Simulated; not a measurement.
# NaS+ (triplet): correlated methods under varied settings at distance S1–Na2 = 3.978 Å

Aim: run NaS+ (triplet) at one geometry under a spread of methods and options, and see what each costs and gives.

The runs use an electronic-structure code, Gaussian basis; the settings change from run to run.

61 further runs of the same task are left out: 46 for a known fault of the program, 12 that didn't finish, 3 set aside as unsound or not needed.

**1. The geometry**

The geometry derives from a PBE0/def2-TZVP stationary point (not a proven minimum). One bond is set to the value named and the two fragments are kept rigid.

2 atoms, charge 1, spin multiplicity 3.

Atoms are counted from 1 here; the program's logs count them from 0.

No contacts short enough for the rule that draws bonds.

**2. CCSDT(Q)/B on ROHF/STO-3G**

in.yaml

```yaml
crystal:
  periodic: [false, false, false]
  atoms:
    - {symbol: S, position_ang: [0.000000, 0.000000, 0.000000]}
    - {symbol: Na, position_ang: [0.000000, 0.000000, 3.978000]}
basis:
  gaussian: {orbitals: STO-3G}
total_charge: 1
magnetization: {spin_polarized: false, initial_magnetization: 2}
correlation: {method: ccsdt_q_b, electrons: outside_noble_gas, diis_vectors: 4}
```

Launch:

```
> dft run in.yaml --threads 1 --pin off --events-out ev --progress --plain --max-ram 2393MiB
```

Log, shortened:

```text
Functional definition: HF
  name "HF"
  cite "Fock, Z. Phys. 61, 126 (1930) doi:10.1007/BF01340294"
  parent pbe
[...]
264 factors; integrals over basis functions are off by at most 1.9e-7 eV
[...]
mean field -15045.68787335 eV, -552.9188310120 hartree, gradient 1.2e-6 eV, S^2 2.000000; 7 other end points of the search recorded, 0 dependent functions left out
[...]
determinant -15045.68787335 eV, -552.9188310120 hartree, with singles and doubles -15045.68829428 eV, -552.9188464809 hartree
determinant -15045.56149879 eV, -552.9141868327 hartree, with singles and doubles -15045.56174094 eV, -552.9141957315 hartree
determinant -15045.68787335 eV, -552.9188310120 hartree, with singles and doubles -15045.68849450 eV, -552.9188538387 hartree
determinant -15045.56149879 eV, -552.9141868327 hartree, with singles and doubles -15045.56182419 eV, -552.9141987908 hartree
10 core orbitals not correlated: weight in the atoms' cores, before any rotation towards them, 1.000 or more for the frozen orbitals, at most 0.000 for the correlated occupied ones
reference -15045.68787335 eV, -552.9188310120 hartree; 4, 2 occupied and 4, 6 virtual orbitals, 264 factors
second order -0.00017444 eV of doubles, -0.00024648 eV of singles
cycle   1  -0.00052712 eV  change   -1.1e-4 eV  update   1.3e-3
[...]
cycle  12  -0.00062114 eV  change   -4.1e-9 eV  update   7.0e-7
perturbative correction 0.00000000 eV, 0.0000000000 hartree
Total energy: -15045.68849449 eV, -552.9188538386 hartree
```

It took 1.5 s on 1 thread of Arm Neoverse V1, shared host.

From the report: correlation -0.0006 eV; T1 0.001; largest double amplitude 0.00.

**3. CISD/STO-3G**

in.yaml: that of step 2 with these lines changed.

```diff
@@ -9,2 +9,3 @@
 magnetization: {spin_polarized: false, initial_magnetization: 2}
-correlation: {method: ccsdt_q_b, electrons: outside_noble_gas, diis_vectors: 4}
+hamiltonian: {pseudopotentials: {relativity: none}}
+correlation: {active_space: {ras: {orbitals: [2, 2, 4], electrons: 6, max_holes: 2, max_particles: 2}, fixed_orbitals: true}}
```

Launched as before.

Log:

```text
Functional definition: HF
  name "HF"
  cite "Fock, Z. Phys. 61, 126 (1930) doi:10.1007/BF01340294"
  parent pbe
  exchange = exact_x
  correlation = 0
172 factors; integrals over basis functions are off by at most 4.6e-5 eV
mean field evaluation 1: about -15045.5340 eV, gradient 9.3e0 eV
mean field evaluation 2: about -15045.5342 eV, gradient 9.3e0 eV
mean field evaluation 4: about -15045.6875 eV, gradient 1.4e-1 eV
mean field evaluation 8: about -15045.6879 eV, gradient 9.3e-5 eV
mean field evaluation 16: about -15045.5615 eV, gradient 2.6e-7 eV
mean field evaluation 32: about -15045.6879 eV, gradient 1.8e-2 eV
mean field -15045.68786873 eV, -552.9188308424 hartree, gradient 1.2e-6 eV, S^2 2.000000; 7 other end points of the search recorded, 0 dependent functions left out
reference -15045.68786873 eV, -552.9188308424 hartree; 14, 12 occupied and 4, 6 virtual orbitals, 172 factors
state -15045.68848968 eV, -552.9188536618 hartree
Total energy: -15045.68848968 eV, -552.9188536618 hartree
```

Wall time 0.15 s (1 thread of Arm Neoverse V1, shared host).

From the report: 192 determinants.

**4. CASCI(4,3)/6-31G**

in.yaml

```yaml
crystal:
  periodic: [false, false, false]
  atoms:
    - {symbol: S, position_ang: [0.000000, 0.000000, 0.000000]}
    - {symbol: Na, position_ang: [0.000000, 0.000000, 3.978000]}
basis:
  gaussian: {orbitals: 6-31G, point_charges: [{charge: 1.00, position_ang: [3.725, 0.037, -0.861]}]}
total_charge: 1
magnetization: {spin_polarized: false, initial_magnetization: 2}
hamiltonian: {pseudopotentials: {relativity: scalar}}
correlation: {active_space: {window: {electrons: 4, orbitals: 3}, fixed_orbitals: true}}
```

Same command.

Log:

```text
Functional definition: HF
  name "HF"
  cite "Fock, Z. Phys. 61, 126 (1930) doi:10.1007/BF01340294"
  parent pbe
  exchange = exact_x
  correlation = 0
272 factors; integrals over basis functions are off by at most 2.2e-4 eV
mean field evaluation 1: about -15243.6344 eV, gradient 9.7e0 eV
mean field evaluation 2: about -15243.6385 eV, gradient 9.7e0 eV
mean field evaluation 4: about -15244.0411 eV, gradient 4.9e-1 eV
mean field evaluation 8: about -15244.0591 eV, gradient 2.4e-3 eV
mean field evaluation 16: about -15244.0583 eV, gradient 3.6e-1 eV
mean field evaluation 32: about -15243.7726 eV, gradient 4.8e-2 eV
mean field -15244.05910280 eV, -560.2088392337 hartree, gradient 3.1e-6 eV, S^2 2.000000; 10 other end points of the search recorded, 0 dependent functions left out
reference -15244.05910280 eV, -560.2088392337 hartree; 14, 12 occupied and 12, 14 virtual orbitals, 272 factors
state -15244.05910280 eV, -560.2088392337 hartree
Total energy: -15244.05910280 eV, -560.2088392337 hartree
Relativity: scalar
```

It took 0.33 s on 1 thread of Arm Neoverse V1, shared host.

From the report: 9 determinants; active occupations 2.00, 1.00, 1.00. With so small a space the active step adds no correlation: the energy is the mean field's.

**5. HF/cc-pVDZ**

in.yaml

```yaml
crystal:
  periodic: [false, false, false]
  atoms:
    - {symbol: S, position_ang: [0.000000, 0.000000, 0.000000]}
    - {symbol: Na, position_ang: [0.000000, 0.000000, 3.978000]}
basis:
  gaussian: {orbitals: cc-pVDZ}
total_charge: 1
magnetization: {spin_polarized: true, initial_magnetization: 2}
hamiltonian: {xc: hf}
scf: {lower_state_search: off}
output: {orbitals: {seedname: orbitals}}
```

The command is unchanged.

Log:

```text
Functional definition: HF
  name "HF"
  cite "Fock, Z. Phys. 61, 126 (1930) doi:10.1007/BF01340294"
  parent pbe
  exchange = exact_x
  correlation = 0
these checks for a lower state are left out or cut short: stability, starts, cluster_reference, orbital_swaps, neighbouring_geometries, increment
359 factors; integrals over basis functions are off by at most 5.5e-4 eV
mean field evaluation 1: about -15215.3668 eV, gradient 9.5e0 eV
mean field evaluation 2: about -15215.3906 eV, gradient 9.4e0 eV
mean field evaluation 4: about -15216.0084 eV, gradient 5.7e-1 eV
mean field evaluation 8: about -15216.0145 eV, gradient 3.3e-3 eV
mean field -15216.01445351 eV, -559.1782173814 hartree, gradient 3.6e-6 eV, S^2 2.009329; 0 other end points of the search recorded, 0 dependent functions left out
reference -15216.01445351 eV, -559.1782173814 hartree; 14, 12 occupied and 22, 24 virtual orbitals, 359 factors
Total energy: -15216.01445351 eV, -559.1782173814 hartree
Checks for a lower state left out: stability, starts, cluster_reference, orbital_swaps, neighbouring_geometries, increment
```

It took 0.21 s on 1 thread of Arm Neoverse V1, shared host.

From the report: ⟨S²⟩ of the determinant 2.009 (pure triplet: 2.00).

**6. BCCD on UHF/cc-pVDZ**

in.yaml: that of step 5 with these lines changed.

```diff
@@ -9,4 +9,3 @@
 magnetization: {spin_polarized: true, initial_magnetization: 2}
-hamiltonian: {xc: hf}
-scf: {lower_state_search: off}
-output: {orbitals: {seedname: orbitals}}
+correlation: {method: bccd, electrons: outside_noble_gas}
+output: {forces: true}
```

Launched as before.

Log, shortened:

```text
Functional definition: HF
  name "HF"
  cite "Fock, Z. Phys. 61, 126 (1930) doi:10.1007/BF01340294"
  parent pbe
[...]
359 factors; integrals over basis functions are off by at most 5.5e-4 eV
[...]
mean field -15216.01445351 eV, -559.1782173814 hartree, gradient 3.6e-6 eV, S^2 2.009329; 7 other end points of the search recorded, 0 dependent functions left out
determinant -15216.01445351 eV, -559.1782173814 hartree, with singles and doubles -15218.82351333 eV, -559.2814484257 hartree
determinant -15215.74249061 eV, -559.1682229291 hartree, with singles and doubles -15218.55188839 eV, -559.2714663933 hartree
determinant -15216.01445351 eV, -559.1782173814 hartree, with singles and doubles -15218.82749295 eV, -559.2815946742 hartree
determinant -15215.74249061 eV, -559.1682229291 hartree, with singles and doubles -15218.55423370 eV, -559.2715525819 hartree
10 core orbitals not correlated: weight in the atoms' cores, before any rotation towards them, 1.000 or more for the frozen orbitals, at most 0.000 for the correlated occupied ones
reference -15216.01445351 eV, -559.1782173814 hartree; 4, 2 occupied and 22, 24 virtual orbitals, 359 factors
second order -2.29775129 eV of doubles, -0.00000000 eV of singles
cycle   1  -2.81202606 eV  change    1.0e-3 eV  update   7.7e-4
[...]
cycle  10  -2.81185468 eV  change    5.4e-9 eV  update   9.1e-8
[...]
Total energy: -15218.82630818 eV, -559.2815511348 hartree
Atom 0 at     0.000000     0.000000     0.000000 Å, force    -0.000000    -0.000000     0.242966 eV/Å
Atom 1 at     0.000000     0.000000     3.978000 Å, force     0.000000    -0.000000    -0.242966 eV/Å
Dipole moment:     0.000000     0.000000     2.134936 e Å
```

Wall time 1.9 s (1 thread of Arm Neoverse V1, shared host).

From the report: ⟨S²⟩ of the determinant 2.009 (pure triplet: 2.00); correlation -2.8119 eV; largest double amplitude 0.04.

**7. CISDT/cc-pVDZ**

in.yaml

```yaml
crystal:
  periodic: [false, false, false]
  atoms:
    - {symbol: S, position_ang: [0.000000, 0.000000, 0.000000]}
    - {symbol: Na, position_ang: [0.000000, 0.000000, 3.978000]}
basis:
  gaussian: {orbitals: cc-pVDZ}
total_charge: 1
magnetization: {spin_polarized: false, initial_magnetization: 2}
correlation: {active_space: {ras: {orbitals: [2, 2, 22], electrons: 6, max_holes: 3, max_particles: 3}, fixed_orbitals: true}}
accuracy: high
output: {forces: true}
```

The command is unchanged.

Log, shortened:

```text
Functional definition: HF
  name "HF"
  cite "Fock, Z. Phys. 61, 126 (1930) doi:10.1007/BF01340294"
  parent pbe
[...]
675 factors; integrals over basis functions are off by at most 3.4e-9 eV
[...]
mean field -15215.89638690 eV, -559.1738785137 hartree, gradient 4.5e-8 eV, S^2 2.000000; 7 other end points of the search recorded, 0 dependent functions left out
reference -15215.89638690 eV, -559.1738785137 hartree; 14, 12 occupied and 22, 24 virtual orbitals, 675 factors
state -15218.83950166 eV, -559.2820359863 hartree
[...]
Total energy: -15218.83950166 eV, -559.2820359863 hartree
Atom 0 at     0.000000     0.000000     0.000000 Å, force    -0.000000     0.000000     0.246894 eV/Å
Atom 1 at     0.000000     0.000000     3.978000 Å, force    -0.000000     0.000000    -0.246894 eV/Å
Dipole moment:    -0.000000    -0.000000     2.131013 e Å
```

Run time: 2.9 s. Hardware: 1 thread of Arm Neoverse V1, shared host.

From the report: 65,432 determinants.

**8. CCSD(T) on ROHF/6-31G**

in.yaml

```yaml
crystal:
  periodic: [false, false, false]
  atoms:
    - {symbol: S, position_ang: [0.000000, 0.000000, 0.000000]}
    - {symbol: Na, position_ang: [0.000000, 0.000000, 3.978000]}
basis:
  gaussian: {orbitals: 6-31G}
total_charge: 1
magnetization: {spin_polarized: false, initial_magnetization: 2}
correlation: {method: ccsd_t, electrons: all}
scf: {lower_state_search: light}
```

The command is unchanged.

Log, shortened:

```text
Functional definition: HF
  name "HF"
  cite "Fock, Z. Phys. 61, 126 (1930) doi:10.1007/BF01340294"
  parent pbe
[...]
272 factors; integrals over basis functions are off by at most 2.2e-4 eV
[...]
mean field -15214.92766111 eV, -559.1382784976 hartree, gradient 2.2e-6 eV, S^2 2.000000; 7 other end points of the search recorded, 0 dependent functions left out
[...]
determinant -15214.92766111 eV, -559.1382784976 hartree, with singles and doubles -15215.70521373 eV, -559.1668530290 hartree
determinant -15214.69273605 eV, -559.1296451608 hartree, with singles and doubles -15215.44612128 eV, -559.1573315573 hartree
determinant -15214.92766111 eV, -559.1382784976 hartree, with singles and doubles -15215.70662851 eV, -559.1669050215 hartree
determinant -15214.69273605 eV, -559.1296451608 hartree, with singles and doubles -15215.44673100 eV, -559.1573539640 hartree
reference -15214.92766111 eV, -559.1382784976 hartree; 14, 12 occupied and 12, 14 virtual orbitals, 272 factors
second order -0.61678023 eV of doubles, -0.00805237 eV of singles
cycle   1  -0.77896786 eV  change   -4.6e-7 eV  update   1.8e-6
perturbative correction -0.00877465 eV, -0.0003224626 hartree
Total energy: -15215.71540363 eV, -559.1672275010 hartree
```

Run time: 2 s. Hardware: 1 thread of Arm Neoverse V1, shared host.

From the report: correlation -0.7877 eV; T1 0.008; largest double amplitude 0.04.

**9. NEVPT2(4,3)/cc-pVDZ**

in.yaml

```yaml
crystal:
  periodic: [false, false, false]
  atoms:
    - {symbol: S, position_ang: [0.000000, 0.000000, 0.000000]}
    - {symbol: Na, position_ang: [0.000000, 0.000000, 3.978000]}
basis:
  gaussian: {orbitals: cc-pVDZ}
total_charge: 1
magnetization: {spin_polarized: false, initial_magnetization: 2}
correlation: {method: sc_nevpt2, electrons: outside_noble_gas, active_space: {window: {electrons: 4, orbitals: 3}, states: [{multiplicity: 3, weights: [1, 0.5]}]}}
scf: {lower_state_search: full}
output: {forces: true}
```

The command is unchanged.

Log, shortened:

```text
Functional definition: HF
  name "HF"
  cite "Fock, Z. Phys. 61, 126 (1930) doi:10.1007/BF01340294"
  parent pbe
[...]
650 factors; integrals over basis functions are off by at most 1.4e-7 eV
[...]
mean field -15215.89638687 eV, -559.1738785125 hartree, gradient 1.9e-6 eV, S^2 2.000000; 11 other end points of the search recorded, 0 dependent functions left out
reference -15215.89638687 eV, -559.1738785125 hartree; 14, 12 occupied and 22, 24 virtual orbitals, 650 factors
state -15215.88945492 eV, -559.1736237679 hartree
state -15215.61321090 eV, -559.1634719873 hartree
state -15215.88945492 eV, -559.1736237679 hartree; corrected -15218.26587661 eV, -559.2609556544 hartree
state -15215.61321090 eV, -559.1634719873 hartree; corrected -15217.99595127 eV, -559.2510360812 hartree
[...]
Total energy: -15218.17590150 eV, -559.2576491300 hartree
Atom 0 at     0.000000     0.000000     0.000000 Å, force     0.000000     0.000000     0.168149 eV/Å
Atom 1 at     0.000000     0.000000     3.978000 Å, force     0.000000     0.000000    -0.168149 eV/Å
Dipole moment:    -0.000000    -0.000000     2.175393 e Å
```

Run time: 1.8 s. Hardware: 1 thread of Arm Neoverse V1, shared host.

From the report: 2 determinants; active occupations (of the averaged states) 1.67, 1.33, 1.00.

**10. MRCISD+Q(relaxed)(2,8)/6-31G**

in.yaml

```yaml
crystal:
  periodic: [false, false, false]
  atoms:
    - {symbol: S, position_ang: [0.000000, 0.000000, 0.000000]}
    - {symbol: Na, position_ang: [0.000000, 0.000000, 3.978000]}
basis:
  gaussian: {orbitals: 6-31G}
total_charge: 1
magnetization: {spin_polarized: false, initial_magnetization: 2}
hamiltonian: {pseudopotentials: {relativity: scalar}}
correlation: {method: fic_mrcisd_q_relaxed, electrons: outside_noble_gas, active_space: {window: {electrons: 2, orbitals: 8}}}
```

Same command.

Log, shortened:

```text
Functional definition: HF
  name "HF"
  cite "Fock, Z. Phys. 61, 126 (1930) doi:10.1007/BF01340294"
  parent pbe
[...]
272 factors; integrals over basis functions are off by at most 2.2e-4 eV
[...]
mean field -15246.42762532 eV, -560.2958808306 hartree, gradient 2.1e-6 eV, S^2 2.000000; 7 other end points of the search recorded, 0 dependent functions left out
reference -15246.42762532 eV, -560.2958808306 hartree; 14, 12 occupied and 12, 14 virtual orbitals, 272 factors
state -15246.45873062 eV, -560.2970239294 hartree
contracted CI cycle   1: correlation 0.00000000 eV, 0.0000000000 hartree, residual 5.20e0 eV
contracted CI cycle   2: correlation -0.60157186 eV, -0.0221073581 hartree, residual 9.31e-1 eV
contracted CI cycle   3: correlation -0.62826922 eV, -0.0230884680 hartree, residual 2.66e-1 eV
contracted CI cycle   4: correlation -0.63080417 eV, -0.0231816256 hartree, residual 8.44e-2 eV
contracted CI cycle   5: correlation -0.63111358 eV, -0.0231929961 hartree, residual 2.85e-2 eV
contracted CI cycle   6: correlation -0.63113960 eV, -0.0231939524 hartree, residual 9.57e-3 eV
contracted CI cycle   7: correlation -0.63114208 eV, -0.0231940437 hartree, residual 2.05e-3 eV
contracted CI cycle   8: correlation -0.63114220 eV, -0.0231940480 hartree, residual 4.93e-4 eV
state -15246.45873062 eV, -560.2970239294 hartree; corrected -15247.10151470 eV, -560.3206458085 hartree
WARN: 4 active orbitals are nearly empty or full. The corrections depend on them more than the energy does, and are more stable in an active space without them
Total energy: -15247.10151470 eV, -560.3206458085 hartree
Relativity: scalar
```

It took 1.9 s on 1 thread of Arm Neoverse V1, shared host.

From the report: 18 determinants; active occupations 1.00, 1.00, 0.00, 0.00, 0.00, 0.00, 0.00, 0.00. The report marks this result as in doubt.

**11. The runs in one table**

Where basis and cores are those of an earlier FCI/cc-pVDZ run (-15218.8744 eV), and the state is the same kind, the miss against it is given. † marks a result that the program doubts.

```
                                                   level         correlated  functions  energy (eV)  from FCI (meV)    time
                               CCSDT(Q)/B on ROHF/STO-3G  outside noble gas         18  -15045.6885                   1.5 s
                                             CISD/STO-3G  outside noble gas         18  -15045.6885                  0.15 s
CASCI(4,3)/6-31G (beside a point charge, relativity set)                            26  -15244.0591                  0.33 s
                                              HF/cc-pVDZ                            36  -15216.0145          2860.0  0.21 s
                                     BCCD on UHF/cc-pVDZ  outside noble gas         36  -15218.8263            48.1   1.9 s
                                           CISDT/cc-pVDZ  outside noble gas         36  -15218.8395            34.9   2.9 s
                                   CCSD(T) on ROHF/6-31G                all         26  -15215.7154                     2 s
            NEVPT2(4,3)/cc-pVDZ (mean of several states)  outside noble gas         36  -15218.1759                   1.8 s
         MRCISD+Q(relaxed)(2,8)/6-31G (relativity set) †  outside noble gas         26  -15247.1015                   1.9 s
```

**12. Results**

| quantity | value |
| --- | --- |
| runs | 9 |
| quickest | CISD/STO-3G, 0.15 s |
| slowest | CISDT/cc-pVDZ, 2.9 s |

In words: Total energies in different bases, with other cores or another treatment of relativity can't be set against each other. CISDT/cc-pVDZ took 19 times as long as CISD/STO-3G; the jobs differ in more than the method. Among the correlated runs with a miss given, it spans +35 to +48 meV. Hartree-Fock, CASSCF and CASCI lack dynamic correlation by design.
